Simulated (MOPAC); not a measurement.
Job for MOPAC: PM3 on PH3 (SMILES P).

```
PM3 1SCF PRECISE CHARGE=0 THREADS=1
H3P

P      0.18285659 1    -0.21928081 1     3.73000697 1
H     -0.80319020 1    -0.83555997 1     2.91737809 1
H     -0.02267637 1     1.05992488 1     3.15221420 1
H      1.23785637 1    -0.54326857 1     2.83877250 1
```

Output:

```
*******************************************************************************
 **                                                                           **
 **                              MOPAC v23.2.5                                **
 **                                                                           **
 *******************************************************************************
 ** MOPAC's Digital Object Identifier: https://doi.org/10.5281/zenodo.6511958 **
 **                                                                           **
 ** Please cite the open-source release paper for use of this MOPAC version:  **
 ** J. E. Moussa and J. J. P. Stewart (2026)                                  **
 ** MOPAC: An open-source semiempirical molecular orbital program             **
 ** J. Open Source Softw., 11(119), 8025, https://doi.org/10.21105/joss.08025 **
 *******************************************************************************

                              PM3 CALCULATION RESULTS

 *******************************************************************************
 *  PM3        - The PM3 Hamiltonian to be used
 *
 *
 *
 *                 CHARGE ON SYSTEM = 0
 *
 *
 *
 *  PRECISE    - TIGHTER CRITERIA TO BE USED
 *  1SCF       - DO 1 SCF AND THEN STOP
 *  THREADS=1  - MULTI-THREADING NOT USED
 *  T=         - A TIME OF 172800.0 SECONDS REQUESTED
 *  DUMP=N     - RESTART FILE WRITTEN EVERY 7200.0 SECONDS REQUESTED
 *******************************************************************************
PM3 1SCF PRECISE CHARGE=0 THREADS=1
 H3P

   ATOM   CHEMICAL          X               Y               Z
  NUMBER   SYMBOL      (ANGSTROMS)     (ANGSTROMS)     (ANGSTROMS)

     1       P          0.18285659  *  -0.21928081  *   3.73000697  *
     2       H         -0.80319020  *  -0.83555997  *   2.91737809  *
     3       H         -0.02267637  *   1.05992488  *   3.15221420  *
     4       H          1.23785637  *  -0.54326857  *   2.83877250  *



          CARTESIAN COORDINATES

    NO.       ATOM           X           Y           Z

     1         P          0.1829     -0.2193      3.7300
     2         H         -0.8032     -0.8356      2.9174
     3         H         -0.0227      1.0599      3.1522
     4         H          1.2379     -0.5433      2.8388

  H: (PM3): J. J. P. STEWART, J. COMP. CHEM. 10, 209 (1989).
  P: (PM3): J. J. P. STEWART, J. COMP. CHEM. 10, 209 (1989).

           Empirical Formula: H3 P  =     4 atoms



      MOLECULAR POINT GROUP   :   C3v


      RHF CALCULATION, NO. OF DOUBLY OCCUPIED LEVELS = 4


 -------------------------------------------------------------------------------
 PM3 1SCF PRECISE CHARGE=0 THREADS=1
 H3P



     1SCF WAS SPECIFIED, SO BFGS WAS NOT USED
     SCF FIELD WAS ACHIEVED


                              PM3 CALCULATION
                                                       MOPAC v23.2.5 Linux




          FINAL HEAT OF FORMATION =          3.16181 KCAL/MOL =      13.22903 KJ/MOL


          COSMO AREA              =         62.28 SQUARE ANGSTROMS
          COSMO VOLUME            =         45.69 CUBIC ANGSTROMS

          IONIZATION POTENTIAL    =          9.169179 EV
          HOMO LUMO ENERGIES (EV) =         -9.169  1.384
          NO. OF FILLED LEVELS    =          4
          MOLECULAR WEIGHT        =         33.9975         POINT GROUP:  C3v

          MOLECULAR DIMENSIONS (Angstroms)

            Atom       Atom       Distance
            H     4    H     2     2.06337
            H     3    H     2     1.78688
            H     2    P     1     0.77024


          SCF CALCULATIONS        =          1





   ATOM   CHEMICAL          X               Y               Z
  NUMBER   SYMBOL      (ANGSTROMS)     (ANGSTROMS)     (ANGSTROMS)

     1       P          0.18285659  *  -0.21928081  *   3.73000697  *
     2       H         -0.80319020  *  -0.83555997  *   2.91737809  *
     3       H         -0.02267637  *   1.05992488  *   3.15221420  *
     4       H          1.23785637  *  -0.54326857  *   2.83877250  *

                             CARTESIAN COORDINATES

   1    P        0.182856590    -0.219280810     3.730006970
   2    H       -0.803190200    -0.835559970     2.917378090
   3    H       -0.022676370     1.059924880     3.152214200
   4    H        1.237856370    -0.543268570     2.838772500


           Empirical Formula: H3 P  =     4 atoms



      MOLECULAR POINT GROUP   :   C3v


                  EIGENVALUES
 -25.66096 -12.30868 -12.30822  -9.16918   1.38427   1.38448   1.48935


              NET ATOMIC CHARGES AND DIPOLE CONTRIBUTIONS

  ATOM NO.   TYPE          CHARGE      No. of ELECS.   s-Pop       p-Pop
    1          P           0.441796        4.5582     1.70883     2.84937
    2          H          -0.147265        1.1473     1.14726
    3          H          -0.147265        1.1473     1.14727
    4          H          -0.147266        1.1473     1.14727
 DIPOLE           X         Y         Z       TOTAL
 POINT-CHG.     0.097    -0.240     1.614     1.634
 HYBRID        -0.154     0.384    -2.583     2.615
 SUM           -0.058     0.144    -0.969     0.981


          ATOMIC ORBITAL ELECTRON POPULATIONS

     Atom    s        px        py        pz
    1  P   1.70883   0.82713   0.83384   1.18840
    2  H   1.14726
    3  H   1.14727
    4  H   1.14727

 **********************
 *                    *
 * JOB ENDED NORMALLY *
 *                    *
 **********************




 == MOPAC DONE ==
```

The run finished.

Cost: about 0.05 core-seconds (a rough figure).
